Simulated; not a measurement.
# CH₂Al (quartet): correlated methods under varied settings at distance Al1–C2 = 2.374 Å

Aim: run CH₂Al (quartet) at one geometry under a spread of methods and options, and see what each costs and gives.

Method: the settings change from run to run; program: unnamed code, Gaussian basis.

18 further runs of the same task are left out: 15 that didn't finish, 3 set aside as unsound or not needed.

### Step 1. The geometry

The geometry derives from a PBE0/def2-TZVP stationary point (not a proven minimum). One bond is set to the value named and the two fragments are kept rigid.

4 atoms, charge 0, spin multiplicity 4.

Atoms are counted from 1 here; the program's logs count them from 0.

Bond lengths: Al1–C2 2.374 Å, Al1–H3 1.580 Å, Al1–H4 1.580 Å. Angles: C2–Al1–H3 117.7°, C2–Al1–H4 117.7°, H3–Al1–H4 124.6°.

### Step 2. HF/6-31G

in.yaml reads:

```yaml
crystal:
  periodic: [false, false, false]
  atoms:
    - {symbol: Al, position_ang: [0.000000, 0.000000, 0.659181]}
    - {symbol: C, position_ang: [0.000000, 0.000000, -1.714819]}
    - {symbol: H, position_ang: [0.000000, 1.398998, 1.394156]}
    - {symbol: H, position_ang: [0.000000, -1.398998, 1.394156]}
basis:
  gaussian: {orbitals: 6-31G}
magnetization: {spin_polarized: false, initial_magnetization: 3}
hamiltonian: {xc: hf}
output: {orbitals: {seedname: orbitals}}
```

Started as:

```bash
dft run in.yaml --threads 1 --pin off --events-out ev --progress --plain --max-ram 2393MiB
```

The log of the run:

```text
Functional definition: HF
  name "HF"
  cite "Fock, Z. Phys. 61, 126 (1930) doi:10.1007/BF01340294"
  parent pbe
  exchange = exact_x
  correlation = 0
329 factors; integrals over basis functions are off by at most 1.5e-4 eV
mean field evaluation 1: about -7637.7450 eV, gradient 8.4e0 eV
mean field evaluation 2: about -7637.7473 eV, gradient 8.4e0 eV
mean field evaluation 4: about -7638.9401 eV, gradient 2.0e0 eV
mean field evaluation 8: about -7639.0628 eV, gradient 2.3e-1 eV
mean field -7639.06442500 eV, -280.7304396748 hartree, gradient 1.9e-5 eV, S^2 3.750000; 0 other end points of the search recorded, 0 dependent functions left out
reference -7639.06442500 eV, -280.7304396748 hartree; 12, 9 occupied and 14, 17 virtual orbitals, 329 factors
Total energy: -7639.06442500 eV, -280.7304396748 hartree
```

Wall time 0.24 s (1 thread of Arm Neoverse N1, shared host).

### Step 3. CASSCF(5,4)/6-31G*

Edit in.yaml of step 2 so:

```diff
@@ -8,5 +8,7 @@
 basis:
-  gaussian: {orbitals: 6-31G}
+  gaussian: {orbitals: "6-31G*", fitting: {mean_field: def2-universal-jkfit}}
 magnetization: {spin_polarized: false, initial_magnetization: 3}
-hamiltonian: {xc: hf}
-output: {orbitals: {seedname: orbitals}}
+hamiltonian: {pseudopotentials: {relativity: none}}
+correlation: {active_space: {window: {electrons: 5, orbitals: 4}, states: [{multiplicity: 4, weights: [1, 0.5]}], root: 0}}
+accuracy: high
+scf: {lower_state_search: full}
```

The command is unchanged.

The log of the run (excerpt; [...] marks lines left out):

```text
Functional definition: HF
  name "HF"
  cite "Fock, Z. Phys. 61, 126 (1930) doi:10.1007/BF01340294"
  parent pbe
[...]
239 factors; integrals over basis functions are off by at most 1.2e-1 eV
[...]
mean field -7639.79054699 eV, -280.7571241659 hartree, gradient 2.2e-8 eV, S^2 3.750000; 5 other end points of the search recorded, 0 dependent functions left out
reference -7639.79054699 eV, -280.7571241659 hartree; 12, 9 occupied and 26, 29 virtual orbitals, 239 factors
state -7639.73016718 eV, -280.7549052489 hartree
state -7632.73473045 eV, -280.4978276905 hartree
[...]
Total energy: -7639.73016718 eV, -280.7549052489 hartree
```

It took 1.1 s on 1 thread of Arm Neoverse N1, shared host.

From the report: 4 determinants; active occupations (of the averaged states) 1.67, 1.33, 1.00, 1.00.

### Step 4. MRCISD+Q(relaxed)(5,7)/STO-3G

in.yaml reads:

```yaml
crystal:
  periodic: [false, false, false]
  atoms:
    - {symbol: Al, position_ang: [0.000000, 0.000000, 0.659181]}
    - {symbol: C, position_ang: [0.000000, 0.000000, -1.714819]}
    - {symbol: H, position_ang: [0.000000, 1.398998, 1.394156]}
    - {symbol: H, position_ang: [0.000000, -1.398998, 1.394156]}
basis:
  gaussian: {orbitals: STO-3G}
magnetization: {spin_polarized: false, initial_magnetization: 3}
correlation: {method: fic_mrcisd_q_relaxed, electrons: all, active_space: {window: {electrons: 5, orbitals: 7}}}
```

Launched as before.

The log of the run (excerpt; [...] marks lines left out):

```text
Functional definition: HF
  name "HF"
  cite "Fock, Z. Phys. 61, 126 (1930) doi:10.1007/BF01340294"
  parent pbe
[...]
179 factors; integrals over basis functions are off by at most 8.4e-5 eV
[...]
mean field -7547.18509983 eV, -277.3539367529 hartree, gradient 9.1e-7 eV, S^2 3.750000; 0 other end points of the search recorded, 0 dependent functions left out
reference -7547.18509983 eV, -277.3539367529 hartree; 12, 9 occupied and 4, 7 virtual orbitals, 179 factors
state -7547.89453599 eV, -277.3800080510 hartree
contracted CI cycle   1: correlation 0.00000000 eV, 0.0000000000 hartree, residual 8.63e0 eV
contracted CI cycle   2: correlation -1.16914235 eV, -0.0429651889 hartree, residual 2.86e0 eV
contracted CI cycle   3: correlation -1.25197818 eV, -0.0460093494 hartree, residual 5.28e-1 eV
contracted CI cycle   4: correlation -1.25717324 eV, -0.0462002644 hartree, residual 1.40e-1 eV
[...]
contracted CI cycle   5: correlation -1.41336145 eV, -0.0519400754 hartree, residual 1.77e-1 eV
contracted CI cycle   6: correlation -1.41438997 eV, -0.0519778727 hartree, residual 8.98e-2 eV
contracted CI cycle   7: correlation -1.41459411 eV, -0.0519853746 hartree, residual 3.80e-2 eV
contracted CI cycle   8: correlation -1.41463116 eV, -0.0519867363 hartree, residual 1.64e-2 eV
contracted CI cycle   9: correlation -1.41463736 eV, -0.0519869641 hartree, residual 6.83e-3 eV
contracted CI cycle  10: correlation -1.41463856 eV, -0.0519870081 hartree, residual 2.99e-3 eV
contracted CI cycle  11: correlation -1.41463876 eV, -0.0519870156 hartree, residual 1.23e-3 eV
state -7547.71821868 eV, -277.3735285093 hartree; corrected -7549.20865782 eV, -277.4283011377 hartree
state -7547.71821868 eV, -277.3735285093 hartree; corrected -7549.20865782 eV, -277.4283011377 hartree
WARN: the results are in doubt because another end's mean lies 0.176 eV lower, and its corrected mean 0.012 eV higher
Total energy: -7549.20865782 eV, -277.4283011377 hartree
In doubt: another end's mean lies 0.176 eV lower, and its corrected mean 0.012 eV higher
```

Run time: 5.5 s. Hardware: 1 thread of Arm Neoverse N1, shared host.

From the report: 130 determinants; active occupations 1.97, 1.00, 1.00, 1.00, 0.03, 0.00, 0.00. Mind the lines of doubt at the end of the log.

### Step 5. MRCISD+Q(5,8)/6-31G

Edit in.yaml of step 4 so:

```diff
@@ -8,4 +8,5 @@
 basis:
-  gaussian: {orbitals: STO-3G}
+  gaussian: {orbitals: 6-31G}
 magnetization: {spin_polarized: false, initial_magnetization: 3}
-correlation: {method: fic_mrcisd_q_relaxed, electrons: all, active_space: {window: {electrons: 5, orbitals: 7}}}
+correlation: {method: fic_mrcisd_q, electrons: all, active_space: {window: {electrons: 5, orbitals: 8}}}
+scf: {lower_state_search: off}
```

The command is unchanged.

The log of the run (excerpt; [...] marks lines left out):

```text
Functional definition: HF
  name "HF"
  cite "Fock, Z. Phys. 61, 126 (1930) doi:10.1007/BF01340294"
  parent pbe
[...]
329 factors; integrals over basis functions are off by at most 1.5e-4 eV
[...]
mean field -7639.06442500 eV, -280.7304396748 hartree, gradient 1.3e-6 eV, S^2 3.750000; 0 other end points of the search recorded, 0 dependent functions left out
reference -7639.06442500 eV, -280.7304396748 hartree; 12, 9 occupied and 14, 17 virtual orbitals, 329 factors
state -7639.83532372 eV, -280.7587696802 hartree
contracted CI cycle   1: correlation 0.00000000 eV, 0.0000000000 hartree, residual 1.01e1 eV
contracted CI cycle   2: correlation -1.66711906 eV, -0.0612654954 hartree, residual 2.82e0 eV
contracted CI cycle   3: correlation -1.82623412 eV, -0.0671128661 hartree, residual 1.05e0 eV
contracted CI cycle   4: correlation -1.84829822 eV, -0.0679237068 hartree, residual 3.71e-1 eV
contracted CI cycle   5: correlation -1.85140145 eV, -0.0680377482 hartree, residual 1.64e-1 eV
contracted CI cycle   6: correlation -1.85192885 eV, -0.0680571298 hartree, residual 7.19e-2 eV
contracted CI cycle   7: correlation -1.85203179 eV, -0.0680609131 hartree, residual 3.06e-2 eV
contracted CI cycle   8: correlation -1.85204880 eV, -0.0680615380 hartree, residual 1.21e-2 eV
contracted CI cycle   9: correlation -1.85205151 eV, -0.0680616376 hartree, residual 4.72e-3 eV
contracted CI cycle  10: correlation -1.85205191 eV, -0.0680616524 hartree, residual 1.91e-3 eV
state -7639.83532372 eV, -280.7587696802 hartree; corrected -7641.79255153 eV, -280.8306964757 hartree
Total energy: -7641.79255153 eV, -280.8306964757 hartree
Checks for a lower state left out: stability, starts, cluster_reference, orbital_swaps, neighbouring_geometries, increment
```

It took 3.5 s on 1 thread of Arm Neoverse N1, shared host.

From the report: 300 determinants; active occupations 1.97, 0.99, 0.99, 0.99, 0.03, 0.01, 0.01, 0.01.

### Step 6. HF/cc-pVDZ

Edit in.yaml of step 5 so:

```diff
@@ -8,5 +8,5 @@
 basis:
-  gaussian: {orbitals: 6-31G}
+  gaussian: {orbitals: cc-pVDZ, point_charges: [{charge: 0.50, position_ang: [3.077, -0.017, -0.358]}]}
 magnetization: {spin_polarized: false, initial_magnetization: 3}
-correlation: {method: fic_mrcisd_q, electrons: all, active_space: {window: {electrons: 5, orbitals: 8}}}
-scf: {lower_state_search: off}
+hamiltonian: {xc: hf}
+output: {forces: true, orbitals: {seedname: orbitals}}
```

Same command.

The log of the run (excerpt; [...] marks lines left out):

```text
Functional definition: HF
  name "HF"
  cite "Fock, Z. Phys. 61, 126 (1930) doi:10.1007/BF01340294"
  parent pbe
[...]
399 factors; integrals over basis functions are off by at most 9.5e-4 eV
[...]
mean field -7640.18535528 eV, -280.7716331028 hartree, gradient 2.5e-5 eV, S^2 3.750000; 0 other end points of the search recorded, 0 dependent functions left out
[...]
reference -7640.18535528 eV, -280.7716331028 hartree; 12, 9 occupied and 30, 33 virtual orbitals, 399 factors
Total energy: -7640.18535528 eV, -280.7716331028 hartree
Atom 0 at     0.000000     0.000000     0.659181 Å, force    -0.765922     0.005242    -2.200495 eV/Å
Atom 1 at     0.000000     0.000000    -1.714819 Å, force     0.353645    -0.001792     2.937716 eV/Å
Atom 2 at     0.000000     1.398998     1.394156 Å, force     0.146238    -0.087782    -0.247761 eV/Å
Atom 3 at     0.000000    -1.398998     1.394156 Å, force     0.148510     0.086014    -0.248164 eV/Å
Dipole moment:    -0.162182     0.000824     0.539554 e Å
```

It took 0.51 s on 1 thread of Arm Neoverse N1, shared host.

### Step 7. CASSCF(5,5)/6-31G

Edit in.yaml of step 6 so:

```diff
@@ -8,5 +8,4 @@
 basis:
-  gaussian: {orbitals: cc-pVDZ, point_charges: [{charge: 0.50, position_ang: [3.077, -0.017, -0.358]}]}
+  gaussian: {orbitals: 6-31G}
 magnetization: {spin_polarized: false, initial_magnetization: 3}
-hamiltonian: {xc: hf}
-output: {forces: true, orbitals: {seedname: orbitals}}
+correlation: {active_space: {window: {electrons: 5, orbitals: 5}}}
```

Launched as before.

The log of the run (excerpt; [...] marks lines left out):

```text
Functional definition: HF
  name "HF"
  cite "Fock, Z. Phys. 61, 126 (1930) doi:10.1007/BF01340294"
  parent pbe
[...]
329 factors; integrals over basis functions are off by at most 1.5e-4 eV
[...]
mean field -7639.06442500 eV, -280.7304396748 hartree, gradient 1.3e-6 eV, S^2 3.750000; 0 other end points of the search recorded, 0 dependent functions left out
reference -7639.06442500 eV, -280.7304396748 hartree; 12, 9 occupied and 14, 17 virtual orbitals, 329 factors
state -7639.50233599 eV, -280.7465326071 hartree
[...]
Total energy: -7639.50233599 eV, -280.7465326071 hartree
```

Wall time 0.81 s (1 thread of Arm Neoverse N1, shared host).

From the report: 25 determinants; active occupations 1.97, 1.00, 1.00, 1.00, 0.03.

### Step 8. MRCISD+Q(relaxed)(7,6)/6-31G

Edit in.yaml of step 7 so:

```diff
@@ -10,2 +10,3 @@
 magnetization: {spin_polarized: false, initial_magnetization: 3}
-correlation: {active_space: {window: {electrons: 5, orbitals: 5}}}
+correlation: {method: fic_mrcisd_q_relaxed, electrons: all, active_space: {window: {electrons: 7, orbitals: 6}}}
+scf: {lower_state_search: off}
```

The command is unchanged.

The log of the run (excerpt; [...] marks lines left out):

```text
Functional definition: HF
  name "HF"
  cite "Fock, Z. Phys. 61, 126 (1930) doi:10.1007/BF01340294"
  parent pbe
[...]
329 factors; integrals over basis functions are off by at most 1.5e-4 eV
[...]
mean field -7639.06442500 eV, -280.7304396748 hartree, gradient 1.3e-6 eV, S^2 3.750000; 0 other end points of the search recorded, 0 dependent functions left out
reference -7639.06442500 eV, -280.7304396748 hartree; 12, 9 occupied and 14, 17 virtual orbitals, 329 factors
state -7639.51565948 eV, -280.7470222362 hartree
contracted CI cycle   1: correlation 0.00000000 eV, 0.0000000000 hartree, residual 1.09e1 eV
contracted CI cycle   2: correlation -1.99548114 eV, -0.0733325793 hartree, residual 2.62e0 eV
contracted CI cycle   3: correlation -2.11859359 eV, -0.0778568784 hartree, residual 7.76e-1 eV
contracted CI cycle   4: correlation -2.13482054 eV, -0.0784532076 hartree, residual 3.25e-1 eV
contracted CI cycle   5: correlation -2.13678104 eV, -0.0785252549 hartree, residual 1.31e-1 eV
contracted CI cycle   6: correlation -2.13713184 eV, -0.0785381467 hartree, residual 7.06e-2 eV
contracted CI cycle   7: correlation -2.13722490 eV, -0.0785415666 hartree, residual 2.72e-2 eV
contracted CI cycle   8: correlation -2.13724023 eV, -0.0785421299 hartree, residual 9.99e-3 eV
contracted CI cycle   9: correlation -2.13724194 eV, -0.0785421926 hartree, residual 3.60e-3 eV
contracted CI cycle  10: correlation -2.13724219 eV, -0.0785422017 hartree, residual 1.39e-3 eV
state -7639.51565948 eV, -280.7470222362 hartree; corrected -7641.79124120 eV, -280.8306483219 hartree
Total energy: -7641.79124120 eV, -280.8306483219 hartree
Checks for a lower state left out: stability, starts, cluster_reference, orbital_swaps, neighbouring_geometries, increment
```

Wall time 2 s (1 thread of Arm Neoverse N1, shared host).

From the report: 32 determinants; active occupations 2.00, 1.97, 1.00, 1.00, 1.00, 0.03.

### Step 9. BCCD on ROHF/6-31++G**

Edit in.yaml of step 8 so:

```diff
@@ -8,5 +8,5 @@
 basis:
-  gaussian: {orbitals: 6-31G}
+  gaussian: {orbitals: "6-31++G**"}
 magnetization: {spin_polarized: false, initial_magnetization: 3}
-correlation: {method: fic_mrcisd_q_relaxed, electrons: all, active_space: {window: {electrons: 7, orbitals: 6}}}
-scf: {lower_state_search: off}
+correlation: {method: bccd, electrons: outside_noble_gas}
+output: {forces: true}
```

Launched as before.

The log of the run (excerpt; [...] marks lines left out):

```text
Functional definition: HF
  name "HF"
  cite "Fock, Z. Phys. 61, 126 (1930) doi:10.1007/BF01340294"
  parent pbe
[...]
462 factors; integrals over basis functions are off by at most 1.1e-3 eV
[...]
mean field -7639.97023285 eV, -280.7637274996 hartree, gradient 1.8e-6 eV, S^2 3.750000; 0 other end points of the search recorded, 0 dependent functions left out
[...]
6 core orbitals not correlated: weight in the atoms' cores, before any rotation towards them, 1.000 or more for the frozen orbitals, at most 0.000 for the correlated occupied ones
reference -7639.97023285 eV, -280.7637274996 hartree; 6, 3 occupied and 42, 45 virtual orbitals, 462 factors
second order -3.32328763 eV of doubles, -0.03336921 eV of singles
cycle   1  -3.94014789 eV  change   -5.8e-1 eV  update   6.3e-2
[...]
cycle  13  -4.17753670 eV  change    1.6e-6 eV  update   1.2e-6
[...]
Total energy: -7644.14776955 eV, -280.9172491416 hartree
Atom 0 at     0.000000     0.000000     0.659181 Å, force    -0.000000    -0.000000    -2.349113 eV/Å
Atom 1 at     0.000000     0.000000    -1.714819 Å, force    -0.000000     0.000000     2.718928 eV/Å
Atom 2 at     0.000000     1.398998     1.394156 Å, force    -0.000000    -0.111847    -0.184908 eV/Å
Atom 3 at     0.000000    -1.398998     1.394156 Å, force    -0.000000     0.111847    -0.184908 eV/Å
Dipole moment:    -0.000000     0.000000     0.556566 e Å
```

Run time: 7.5 s. Hardware: 1 thread of Arm Neoverse N1, shared host.

From the report: correlation -4.1775 eV; largest double amplitude 0.03.

### Step 10. CCSD on ROHF/6-31G

Edit in.yaml of step 9 so:

```diff
@@ -8,5 +8,6 @@
 basis:
-  gaussian: {orbitals: "6-31++G**"}
+  gaussian: {orbitals: 6-31G}
 magnetization: {spin_polarized: false, initial_magnetization: 3}
-correlation: {method: bccd, electrons: outside_noble_gas}
+correlation: {method: ccsd, electrons: all}
+scf: {lower_state_search: full}
 output: {forces: true}
```

The command is unchanged.

The log of the run (excerpt; [...] marks lines left out):

```text
Functional definition: HF
  name "HF"
  cite "Fock, Z. Phys. 61, 126 (1930) doi:10.1007/BF01340294"
  parent pbe
[...]
329 factors; integrals over basis functions are off by at most 1.5e-4 eV
[...]
mean field -7639.06442500 eV, -280.7304396748 hartree, gradient 1.3e-6 eV, S^2 3.750000; 6 other end points of the search recorded, 0 dependent functions left out
determinant -7639.06442500 eV, -280.7304396748 hartree, with singles and doubles -7641.71246957 eV, -280.8277535178 hartree
determinant -7635.86059574 eV, -280.6127011212 hartree, with singles and doubles -7638.56646405 eV, -280.7121399477 hartree
reference -7639.06442500 eV, -280.7304396748 hartree; 12, 9 occupied and 14, 17 virtual orbitals, 329 factors
second order -1.93980400 eV of doubles, -0.02546520 eV of singles
cycle   1  -2.64792207 eV  change    1.2e-4 eV  update   7.7e-4
[...]
cycle   7  -2.64796648 eV  change   -6.2e-6 eV  update   2.4e-6
[...]
Total energy: -7641.71239148 eV, -280.8277506480 hartree
Atom 0 at     0.000000     0.000000     0.659181 Å, force    -0.000000     0.000000    -2.725969 eV/Å
Atom 1 at     0.000000     0.000000    -1.714819 Å, force    -0.000000     0.000000     2.479469 eV/Å
Atom 2 at     0.000000     1.398998     1.394156 Å, force     0.000000     0.446398     0.123250 eV/Å
Atom 3 at     0.000000    -1.398998     1.394156 Å, force    -0.000000    -0.446398     0.123250 eV/Å
Dipole moment:     0.000000    -0.000000     0.441136 e Å
```

Wall time 2.6 s (1 thread of Arm Neoverse N1, shared host).

From the report: correlation -2.6480 eV; T1 0.017; largest double amplitude 0.05.

### Step 11. All runs side by side

Where basis and cores are those of an earlier FCI/6-31G run (-7641.6807 eV), and the state is the same kind, the miss against it is given. † marks a result that the program doubts.

```
                                         level         correlated  functions  energy (eV)  from FCI (meV)    time
                                      HF/6-31G                            26   -7639.0644          2616.3  0.24 s
CASSCF(5,4)/6-31G* (lowest root of an average)                            38   -7639.7302                   1.1 s
               MRCISD+Q(relaxed)(5,7)/STO-3G †                all         16   -7549.2087                   5.5 s
                           MRCISD+Q(5,8)/6-31G                all         26   -7641.7926                   3.5 s
            HF/cc-pVDZ (beside a point charge)                            42   -7640.1854                  0.51 s
                             CASSCF(5,5)/6-31G                            26   -7639.5023          2178.4  0.81 s
                  MRCISD+Q(relaxed)(7,6)/6-31G                all         26   -7641.7912                     2 s
                        BCCD on ROHF/6-31++G**  outside noble gas         54   -7644.1478                   7.5 s
                            CCSD on ROHF/6-31G                all         26   -7641.7124                   2.6 s
```

### Step 12. Summary of results

| quantity | value |
| --- | --- |
| runs | 9 |
| quickest | HF/6-31G, 0.24 s |
| slowest | BCCD on ROHF/6-31++G**, 7.5 s |

Total energies in different bases, with other cores or another treatment of relativity can't be set against each other. BCCD on ROHF/6-31++G** took 31 times as long as HF/6-31G; the jobs differ in more than the method. Hartree-Fock, CASSCF and CASCI lack dynamic correlation by design.
